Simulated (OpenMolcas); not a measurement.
**CH2Cl2 (SMILES ClCCl): TPSS/def2-TZVP**

What is the vertical singlet–triplet gap of CH2Cl2 at TPSS/def2-TZVP? 

Program for the calculation: OpenMolcas 26.06.

**Measured values to compare with.**

From NIST CCCBDB, for the gas: dipole moment 1.6 D.

How close the calculation comes is told below.

### 1 The system as given

CH2Cl2: 5 atoms, total charge 0, spin state singlet. SMILES: `ClCCl`. The coordinates come from a PBE0-D4/def2-TZVP relaxation.

Bond lengths: Cl1–C2 1.762 Å, C2–Cl3 1.762 Å, C2–H4 1.086 Å, C2–H5 1.086 Å. Angles: Cl1–C2–Cl3 112.9°, Cl1–C2–H4 108.1°, Cl1–C2–H5 108.1°, Cl3–C2–H4 108.1°, Cl3–C2–H5 108.1°, H4–C2–H5 111.4°.

### 2 A single-point energy at TPSS/def2-TZVP

job.input reads:

```
>>> EXPORT MOLCAS_PRINT=2

&GATEWAY
 BasLib=$CurrDir
 Coord
 5
 bohr
 Cl     3.08167088    -0.63999355     0.50145772
 C     -0.19103241    -0.15622366     0.11884488
 Cl    -0.89614592     2.42725872    -1.86092670
 H     -0.99212511    -1.84569551    -0.72582491
 H     -1.00232963     0.21467289     1.96646790
 Basis=def2-TZVP
 Group=NoSym

&SEWARD
 GridInput
 Grid=Fine
 End of Grid

&SCF
 KSDFT=2
 1.0 MGGA_X_TPSS
 1.0 MGGA_C_TPSS
 PrOrbitals=1 1
```

The basis set def2-TZVP is read from a file made from the Basis Set Exchange's data (not shown).

On the command line:

```
$ export MOLCAS_MEM=1860
$ pymolcas job.input > job.log
```

Standard output:

```text
--- Start Module: gateway ---

                                              &GATEWAY

                       available to each process: 1.9 GB of memory, 1 thread

 Basis Set     1 Label: CL.DEF2-TZVP
 Basis set is read from library:.
 basistype.tbl is not found

 Basis Set     2 Label: C.DEF2-TZVP
 Basis set is read from library:.
 basistype.tbl is not found

 Basis Set     3 Label: CL.DEF2-TZVP
 Basis set is read from library:.
 basistype.tbl is not found

 Basis Set     4 Label: H.DEF2-TZVP
 Basis set is read from library:.
 basistype.tbl is not found

++    Symmetry information:
      ---------------------

                    Character Table for C1

                             E
                    a        1  x, y, xy, Rz, z, xz, Ry, yz, Rx, I
--

++    Basis set information:
      ----------------------

      Basis set label: CL.DEF2-TZVP.........

      Electronic valence basis set:
      ------------------
      Associated Effective Charge  17.000000 au
      Associated Actual Charge     17.000000 au
      Nuclear Model: Point charge

      Shell  nPrim  nBasis  Cartesian Spherical Contaminant
         s      14       5        X
         p       9       5        X
         d       3       2                 X
         f       1       1                 X

      Basis set label: C.DEF2-TZVP.........

      Electronic valence basis set:
      ------------------
      Associated Effective Charge   6.000000 au
      Associated Actual Charge      6.000000 au
      Nuclear Model: Point charge

      Shell  nPrim  nBasis  Cartesian Spherical Contaminant
         s      11       5        X
         p       6       3        X
         d       2       2                 X
         f       1       1                 X

      Basis set label: CL.DEF2-TZVP.........

      Electronic valence basis set:
      ------------------
      Associated Effective Charge  17.000000 au
      Associated Actual Charge     17.000000 au
      Nuclear Model: Point charge

      Shell  nPrim  nBasis  Cartesian Spherical Contaminant
         s      14       5        X
         p       9       5        X
         d       3       2                 X
         f       1       1                 X

      Basis set label: H.DEF2-TZVP.........

      Electronic valence basis set:
      ------------------
      Associated Effective Charge   1.000000 au
      Associated Actual Charge      1.000000 au
      Nuclear Model: Point charge

      Shell  nPrim  nBasis  Cartesian Spherical Contaminant
         s       5       3        X
         p       1       1        X
--

++    Molecular structure info:
      -------------------------

                    ************************************************
                    **** Cartesian Coordinates / bohr, angstrom ****
                    ************************************************

     Center  Label                x              y              z                     x              y              z
        1      CL1              3.081671      -0.639994       0.501458              1.630750      -0.338670       0.265360
        2      C2              -0.191032      -0.156224       0.118845             -0.101090      -0.082670       0.062890
        3      CL3             -0.896146       2.427259      -1.860927             -0.474220       1.284450      -0.984760
        4      H4              -0.992125      -1.845696      -0.725825             -0.525010      -0.976700      -0.384090
        5      H5              -1.002330       0.214673       1.966468             -0.530410       0.113600       1.040610

                    ***************************************
                    *    InterNuclear Distances / bohr    *
                    ***************************************

               1 CL1           2 C2            3 CL3           4 H4            5 H5
    1 CL1      0.000000
    2 C2       3.330317        0.000000
    3 CL3      5.550849        3.330325        0.000000
    4 H4       4.422189        2.051714        4.422195        0.000000
    5 H5       4.422191        2.051701        4.422190        3.390230        0.000000

                    *******************************************
                    *    InterNuclear Distances / angstrom    *
                    *******************************************

               1 CL1           2 C2            3 CL3           4 H4            5 H5
    1 CL1      0.000000
    2 C2       1.762328        0.000000
    3 CL3      2.937383        1.762332        0.000000
    4 H4       2.340122        1.085720        2.340125        0.000000
    5 H5       2.340122        1.085714        2.340122        1.794033        0.000000

                    **************************************
                    *    Valence Bond Angles / degree    *
                    **************************************
                          Atom centers                 Phi
                      4 H4       2 C2       5 H5       111.42
--

            Nuclear Potential Energy            134.84021189 au

--- Stop Module: gateway /rc=_RC_ALL_IS_WELL_ ---

--- Start Module: seward ---

                                              &SEWARD

                       available to each process: 1.9 GB of memory, 1 thread

               SEWARD will generate:
                  Multipole Moment integrals up to order  2
                  Kinetic Energy integrals
                  Nuclear Attraction integrals (point charge)
                  One-Electron Hamiltonian integrals
                  Velocity integrals
                  Orbital angular momentum around (  0.8591   0.7025  -0.5344 )
                  Velocity quadrupole around (  0.8591   0.7025  -0.5344 )
                  Two-Electron Repulsion integrals

                   Integrals are discarded if absolute value <: 1.00E-14
                   Integral cutoff threshold is set to       <: 1.00E-16

            Nuclear Potential Energy            134.84021189 au

      Basis set specifications :
      Symmetry species         a
      Basis functions          117

--- Stop Module: seward /rc=_RC_ALL_IS_WELL_ ---
--- Module seward spent 5 seconds ---

--- Start Module: scf ---

                                                &SCF

                       available to each process: 1.9 GB of memory, 1 thread

 ###############################################################################
 ###     Minimized-density-differences option turned off!                    ###
 ###############################################################################
++    Input section:
      --------------

      Header of the integral files:

      Cartesian coordinates in angstrom:
      -----------------------------------------------------
      No.  Label        X            Y            Z
      -----------------------------------------------------
       1   CL1        1.63075000  -0.33867000   0.26536000
       2   C2        -0.10109000  -0.08267000   0.06289000
       3   CL3       -0.47422000   1.28445000  -0.98476000
       4   H4        -0.52501000  -0.97670000  -0.38409000
       5   H5        -0.53041000   0.11360000   1.04061000
      -----------------------------------------------------
      Nuclear repulsion energy =  134.84021189
--

++    Orbital specifications:
      -----------------------

      Symmetry species               1
                                     a
      Frozen orbitals                0
      Occupied orbitals             21
      Secondary orbitals            96
      Deleted orbitals               0
      Total number of orbitals     117
      Number of basis functions    117
--

      Molecular charge                           0.000

      Numerical integration parameters
      --------------------------------
      Radial quadrature type:                         MHL
      Size of radial grid:                            75
      Lebedev angular grid:                           29
      Angular grid pruned with the crowding factor:  3.00E+00
                                 and fading factor:  6.00E+00
      Screening threshold for integral computation:   1.00E-11
      Radial quadrature accuracy:                     1.00E-25
      Maximum batch size:                             128
      AO values are stored on disk
      The same grid will be used for all iterations.

      DFT functional specifications
      -----------------------------
      Using Libxc version: 6.2.2
      Please cite the following reference:
      S. Lehtola, C. Steigemann, M. J.T. Oliveira, and M. A.L. Marques.,  SoftwareX 7, 1–5 (2018) doi:10.1016/j.softx.2017.11.002

      * Tao, Perdew, Staroverov & Scuseria
        - J. Tao, J. P. Perdew, V. N. Staroverov, and G. E. Scuseria.,  Phys. Rev. Lett. 91, 146401 (2003) doi:10.1103/PhysRevLett.91.146401
      * Tao, Perdew, Staroverov & Scuseria
        - J. Tao, J. P. Perdew, V. N. Staroverov, and G. E. Scuseria.,  Phys. Rev. Lett. 91, 146401 (2003) doi:10.1103/PhysRevLett.91.146401

++    Optimization specifications:
      ----------------------------

      SCF Algorithm: Conventional
      D(i)-D(i-1) density differences are used
      Number of density matrices in core                 5
      Maximum number of NDDO SCF iterations            400
      Maximum number of HF SCF iterations              400
      Threshold for SCF energy change             1.00E-09
      Threshold for density matrix                1.00E-04
      Threshold for Fock matrix                   1.50E-04
      Threshold for linear dependence             1.00E-09
      Threshold at which DIIS is turned on        1.50E-01
      Maximum depth in the DIIS procedure                5
      Maximum depth in the BFGS Hessian update          30
      Threshold at which QNR/C2DIIS is turned on  7.50E-02
      Threshold for Norm(delta) (QNR/C2DIIS)      1.00E-03
      All orbitals punched on: SCFORB
--

      Input vectors read from INPORB
      Orbital file label: *Guess orbitals

++ Convergence information
                                   [...]      iterations: Energy and convergence statistics

Iter     Tot. [...]      One-elec.       Two-elec.     Energy      Max Dij or  Max Fij      DNorm      TNorm      AccCon     Time
         Energy          Energy          Energy        Change      Delta Norm                                                in Sec.
   1  -959.523375881 -1650.777712847   556.414125078   0.00E+00    5.25E-01*   2.45E-01*    7.86E+00   2.57E+02   None         1.
   2  -959.161651839 -1658.854798853   564.852935126   3.62E-01*   1.15E-01*   9.95E-02*    2.01E+00   2.61E+02   EDIIS        1.
   3  -959.792167121 -1655.762673733   561.130294724  -6.31E-01*   4.32E-02*   1.16E-02*    7.23E-01   2.59E+02   c2DIIS       1.
   4  -959.792328883 -1653.212185642   558.579644871  -1.62E-04*   7.70E-02*   1.30E-02*    3.28E-01   2.58E+02   QNRc2DIIS    1.
   5  -959.790600138 -1655.692002605   561.061190579   1.73E-03*   4.42E-02*   2.20E-02*    3.19E-01   2.59E+02   QNRc2DIIS    1.
   6  -959.795713414 -1654.730843283   560.094917982  -5.11E-03*   1.01E-02*   4.90E-03*    1.59E-01   2.59E+02   QNRc2DIIS    1.
   7  -959.796022834 -1654.473330796   559.837096074  -3.09E-04*   8.33E-04    3.43E-04*    3.34E-02   2.59E+02   QNRc2DIIS    1.
   8  -959.796024516 -1654.474365686   559.838129282  -1.68E-06*   2.77E-04    8.47E-05     3.44E-03   2.59E+02   QNRc2DIIS    1.
   9  -959.796024601 -1654.475020119   559.838783631  -8.46E-08*   7.96E-05    4.45E-05     1.83E-03   2.59E+02   QNRc2DIIS    1.
  10  -959.796024612 -1654.474639592   559.838403092  -1.12E-08*   2.36E-05    9.17E-06     3.33E-04   2.59E+02   QNRc2DIIS    1.
  11  -959.796024614 -1654.474395114   559.838158612  -1.37E-09*   2.06E-06    3.41E-06     9.30E-05   2.59E+02   QNRc2DIIS    1.
  12  -959.796024614 -1654.474471306   559.838234805  -2.18E-11    1.70E-07    2.84E-07     9.89E-06   2.59E+02   QNRc2DIIS    1.

       Convergence after  12 Iterations
--

 *****************************************************************************************************************************
 *                                             SCF/KS-DFT Program, Final results                                             *
 *                                                       Final Results                                                       *
 *****************************************************************************************************************************

::    Total KS-DFT energy                            -959.7960246136
      One-electron energy                           -1654.4744713061
      Two-electron energy                             559.8382348046
      Nuclear repulsion energy                        134.8402118879
      Kinetic energy (interpolated)                   958.1154500450
      Virial theorem                                    1.0017540418
      Total spin, S(S+1)                                0.0000000000
      Total spin, S                                     0.0000000000
      Max non-diagonal density matrix element           0.0000001459
      Max non-diagonal Fock matrix element              0.0000000746

      All orbitals with orbital energies smaller than  E(LUMO)+0.5 are printed

++    Molecular orbitals:
      -------------------

      Title: RKS-DFT orbitals

      Molecular orbitals for symmetry species 1: a

          Orbital            1         2         3         4         5         6         7         8         9        10
          Energy         -100.9986 -100.9986  -10.1073   -9.2495   -9.2495   -7.0294   -7.0294   -7.0187   -7.0187   -7.0181
          Occ. No.          2.0000    2.0000    2.0000    2.0000    2.0000    2.0000    2.0000    2.0000    2.0000    2.0000

          Orbital           11        12        13        14        15        16        17        18        19        20
          Energy           -7.0181   -0.8466   -0.7701   -0.6178   -0.4591   -0.4276   -0.4131   -0.2974   -0.2935   -0.2775
          Occ. No.          2.0000    2.0000    2.0000    2.0000    2.0000    2.0000    2.0000    2.0000    2.0000    2.0000

          Orbital           21        22        23        24        25        26        27        28        29        30
          Energy           -0.2716   -0.0341    0.0055    0.0383    0.0658    0.1501    0.1516    0.2169    0.2171    0.2744
          Occ. No.          2.0000    0.0000    0.0000    0.0000    0.0000    0.0000    0.0000    0.0000    0.0000    0.0000

          Orbital           31        32        33        34        35        36        37        38        39        40
          Energy            0.2762    0.3080    0.3146    0.3369    0.3501    0.3505    0.3833    0.3834    0.3924    0.4129
          Occ. No.          0.0000    0.0000    0.0000    0.0000    0.0000    0.0000    0.0000    0.0000    0.0000    0.0000

          Orbital           41        42        43
          Energy            0.4161    0.4315    0.4320
          Occ. No.          0.0000    0.0000    0.0000

--

++    Molecular charges:
      ------------------

      Mulliken charges per centre and basis function type
      ---------------------------------------------------

                CL1     C2      CL3     H4      H5
      1s       5.9274  3.2045  5.9274  0.8206  0.8206
      2px      3.2649  0.8159  3.8928  0.0052  0.0053
      2pz      3.9361  0.9982  3.7042  0.0053  0.0105
      2py      3.9220  0.9250  3.5261  0.0095  0.0043
      3d2+     0.0207  0.0275  0.0123  0.0000  0.0000
      3d1+     0.0143  0.0334  0.0055  0.0000  0.0000
      3d0      0.0072  0.0258  0.0108  0.0000  0.0000
      3d1-     0.0013  0.0179  0.0199  0.0000  0.0000
      3d2-     0.0139  0.0365  0.0089  0.0000  0.0000
      4f3+     0.0016  0.0013  0.0005  0.0000  0.0000
      4f2+     0.0008  0.0014  0.0013  0.0000  0.0000
      4f1+     0.0010  0.0008  0.0001  0.0000  0.0000
      4f0      0.0005  0.0010  0.0006  0.0000  0.0000
      4f1-     0.0001  0.0010  0.0013  0.0000  0.0000
      4f2-     0.0002  0.0009  0.0009  0.0000  0.0000
      4f3-     0.0013  0.0013  0.0006  0.0000  0.0000
      Total   17.1132  6.0923 17.1132  0.8406  0.8406

      N-E     -0.1132 -0.0923 -0.1132  0.1594  0.1594

      Total electronic charge=   42.000000

      Total            charge=   -0.000000
--

++    Molecular properties:
      ---------------------

      Charge (e):
                      =   -0.0000
      Dipole Moment (debye):
      Origin of the operator (angstrom)=    0.4546    0.3718   -0.2828
                   X= -1.1414E+00               Y= -9.3346E-01               Z=  7.1004E-01           Total=  1.6366E+00
      Quadrupole Moment (debye*angstrom):
      Origin of the operator (angstrom)=    0.4546    0.3718   -0.2828
                  XX= -3.1532E+01              XY=  1.6245E+00              XZ= -1.2449E+00              YY= -3.1295E+01
                  YZ=  1.5892E-01              ZZ= -3.1221E+01
      In traceless form (debye*angstrom)
                  XX= -2.7386E-01              XY=  2.4368E+00              XZ= -1.8673E+00              YY=  8.1961E-02
                  YZ=  2.3838E-01              ZZ=  1.9190E-01
--

--- Stop Module: scf /rc=_RC_ALL_IS_WELL_ ---
--- Module scf spent 15 seconds ---

.##################.
.# Happy landing! #.
.##################.

    Timing: Wall=20.75 User=17.40 System=3.32
```

It took 21 s on 1 thread of Arm Neoverse V1, shared host; peak memory 0.72 GiB.

[end of part 1 of 2]
